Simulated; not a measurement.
**Bi, first-principles data**

Bi:
```yaml
crystal:
  lattice:
    - [2.26696, 1.30883, 4.12467]
    - [-2.26696, 1.30883, 4.12467]
    - [0.00000, -2.61766, 4.12467]
  atoms:
    - { symbol: Bi, position: [0.23160, 0.23160, 0.23160] }
    - { symbol: Bi, position: [0.76840, 0.76840, 0.76840] }
```

Space group R-3m (No. 166), A7 (α-As type); conventional cell a = b = 4.5339 Å, c = 12.3740 Å, α = β = 90.00°, γ = 120.00°.

Method: r²SCAN (plane waves, PAW). Structure relaxed to zero pressure with the same functional. Other levels are named where they apply.

### Cell and energy

```yaml
volume_per_atom: 36.71 Å³
density: 9.45 g/cm³
```

### Electronic structure

```yaml
electronic_character: no gap, with almost no states at the Fermi level (zero-gap or semimetallic)
Density of states at the Fermi level: 0.03 states/eV per atom (mean over ±0.08 eV)
HSE06 gap on the r²SCAN cell: 0.09 eV (a hybrid on a coarse mesh can open a false gap in a semimetal)
Gap with spin–orbit coupling: none (metallic)
```

### Mechanics

```yaml
Bulk modulus (Birch–Murnaghan fit): 24.3 GPa
Pressure derivative B′: 9.2
Elastic constants (relaxed ions, GPa): C11 = 69.7, C12 = 25.6, C13 = 19.9, C14 = -6.9, C33 = 25.4, C44 = 10.5
mechanical_stability: stable (all eigenvalues of C positive)
hill_bulk_and_shear_moduli: 28.7 and 12.9 GPa
Young's modulus: 33.6 GPa
Poisson's ratio: 0.30
debye_temperature_from_the_elastic_constants: 117 K
```

### Phonons

```yaml
highest_zone_centre_frequency: 114 cm⁻¹
zone_centre_stability: no imaginary mode at Γ
```

Measured values beside these (the calculation is for a static lattice, so differences also hold thermal and zero-point effects unless the basis says static lattice):

```tsv
quantity	measured	r²SCAN	basis and source
V (Å³/atom)	35.13	36.71	static lattice; 0 K; as given in K. Lejaeghere, V. Van Speybroeck, G. Van Oost et al., Critical reviews in solid state and materials sciences (2013), arXiv:1204.2733
B₀ (GPa)	32.1	24.3	static lattice; 0 K; as given in K. Lejaeghere, V. Van Speybroeck, G. Van Oost et al., Critical reviews in solid state and materials sciences (2013), arXiv:1204.2733
C11 (GPa)	69.3	69.7	0 K or low temperature; 4 K; as given in B. Arnaud, S. Lebègue, G. Raffy, Physical review. B. (2016), arXiv:1602.08959
C12 (GPa)	24.5	25.6	0 K or low temperature; 4 K; as given in B. Arnaud, S. Lebègue, G. Raffy, Physical review. B. (2016), arXiv:1602.08959
C13 (GPa)	25.4	19.9	0 K or low temperature; 4 K; as given in B. Arnaud, S. Lebègue, G. Raffy, Physical review. B. (2016), arXiv:1602.08959
C33 (GPa)	40.4	25.4	0 K or low temperature; 4 K; as given in B. Arnaud, S. Lebègue, G. Raffy, Physical review. B. (2016), arXiv:1602.08959
C44 (GPa)	13.5	10.5	0 K or low temperature; 4 K; as given in B. Arnaud, S. Lebègue, G. Raffy, Physical review. B. (2016), arXiv:1602.08959
```

Symmetry was held in the r²SCAN relaxation. As this level gives no gap, shear constants depend on the k-mesh and smearing (Fermi–Dirac, 0.1 eV here). As this level gives no gap, phonon frequencies hold no LO–TO term and depend on the k-mesh and smearing (Fermi–Dirac, 0.1 eV here). Axis ratios of metals converge slowly with the k-mesh, so a and c are less sure than the volume. Scalar-relativistic: spin–orbit coupling is off unless named, which matters more the heavier the elements.

Potentials: the later of the program's two PAW sets.
